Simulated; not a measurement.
CaSe, first-principles data

CaSe (rock salt, Fm-3m), a = 5.8681 Å, b = 5.8681 Å, c = 5.8681 Å, α = 90.00°, β = 90.00°, γ = 90.00°; the cell used has 2 atoms.

Space group Fm-3m (No. 225), rock salt; conventional cell a = b = c = 5.8681 Å, α = β = γ = 90.00°.

Method: the unnamed program at the PBEsol level (PAW). Structure relaxed to zero pressure with the same functional. Other levels are named where they apply.

Cell and energy:

```
Quantity                                                       Result
-----------------------------------------------------  --------------
Volume per atom                                              25.26 Å³
Density                                                    3.91 g/cm³
Formation energy from the elements (no fitted shifts)  -2051 meV/atom
```

Electronic structure:

```
Item                                                                                                                       Value
---------------------------------------------------------------------  ---------------------------------------------------------
Band gap                                                                                                      1.88 eV (indirect)
Valence-band maximum                                                                                                        at Γ
Conduction-band minimum                                                                              at X (3 equivalent valleys)
Smallest direct gap on the standard path                                                                                 2.85 eV
Electron effective mass                                                                    0.27, 0.27, 1.4 mₑ (principal values)
Electron effective mass with spin–orbit coupling                                           0.27, 0.27, 1.4 mₑ (principal values)
Hole effective mass, band 1 of 3 at the edge                           0.91 along [100], 0.91 along [110], 0.70 along [111] (mₑ)
Hole effective mass, band 2 of 3 at the edge                           0.91 along [100], 0.62 along [110], 0.70 along [111] (mₑ)
Hole effective mass, band 3 of 3 at the edge                           0.17 along [100], 0.19 along [110], 0.19 along [111] (mₑ)
Hole effective mass with spin–orbit coupling, band 1 of 2 at the edge  0.87 along [100], 0.71 along [110], 0.66 along [111] (mₑ)
Hole effective mass with spin–orbit coupling, band 2 of 2 at the edge  0.22 along [100], 0.24 along [110], 0.24 along [111] (mₑ)
HSE06 gap on the PBEsol cell                                                                                             2.91 eV
Gap with spin–orbit coupling                                                                                             1.74 eV
```

Mechanics:

```
Quantity                                                                       Value
--------------------------------------------  --------------------------------------
Bulk modulus (Birch–Murnaghan fit)                                          52.0 GPa
Pressure derivative B′                                                           4.1
Elastic constants (relaxed ions, GPa)              C11 = 118, C12 = 18.9, C44 = 27.3
Mechanical stability                          stable (all eigenvalues of C positive)
Hill bulk and shear moduli                                         52.1 and 34.8 GPa
Young's modulus                                                             85.5 GPa
Poisson's ratio                                                                 0.23
Debye temperature from the elastic constants                                   335 K
```

Dielectric response:

```
Quantity                                                Result
----------------------------------------  --------------------
Electronic dielectric constant ε∞ (DFPT)                  5.84
Born charges (a third of the trace)       Ca +2.35, Se -2.35 e
```

Measured values beside these (the calculation is for a static lattice, so differences also hold thermal and zero-point effects unless the basis says static lattice):

```tsv
quantity	measured	PBEsol	basis and source
gap (eV)	3.85	1.88 (1.74 with spin–orbit coupling); HSE06 2.91	indirect; temperature not stated; as given in arXiv:2211.14644
a (Å)	5.916	5.868	room temperature; as given in M J Lucero, T M Henderson, G E Scuseria, Journal of Physics Condensed Matter (2012), arXiv:1111.4515
B₀ (GPa)	51.0	52.0	temperature not stated; as given in S. C. Rakesh Roshan, N. Yedukondalu, Rajmohan Muthaiah et al., ACS Applied Energy Materials (2021), arXiv:2110.13857
ΔH_f (eV/atom)	-1.91	-2.05	room temperature; 298 K; as given in Amanda Wang, Ryan Kingsbury, Matthew McDermott et al., Scientific Reports (2021), doi:10.1038/s41598-021-94550-5
```

The cell was relaxed with PBEsol under the symmetry of its start. The references are the lowest solids computed at this level, not always the standard phases. Spin–orbit coupling is left out wherever it is not named.

Potentials: the later of the program's two PAW sets.
